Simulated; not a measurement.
CdO (rock salt, Fm-3m), a = 4.768 Å, b = 4.768 Å, c = 4.768 Å, α = 90.00°, β = 90.00°, γ = 90.00°; the cell used has 2 atoms.

Relaxed with PBE.

### Question
Decompose the optical modes at the zone centre into irreducible representations, and say which are infrared and Raman allowed.

### Answer
Point group m-3m: Γ_opt = T1u. Infrared: T1u. Raman: none.

### Question
Assign frequencies (DFPT, PBE (plane waves, PAW)).

### Answer
T1u 228 cm⁻¹.

The cell was relaxed with PBE under the symmetry of its start; of distortions, only those at the zone centre were tested. The measured gap is 0.84 eV (lower of two indirect gaps; 0 K or low temperature; 100 K; as given in E. Menéndez-Proupin, G. Gutiérrez, E. Palmero et al., Physical Review B (2004), arXiv:cond-mat/0405700), which this level misses. As this level gives no gap, phonon frequencies hold no LO–TO term and depend on the k-mesh and smearing (Fermi–Dirac, 0.1 eV here).

Potentials: the later of the program's two PAW sets.
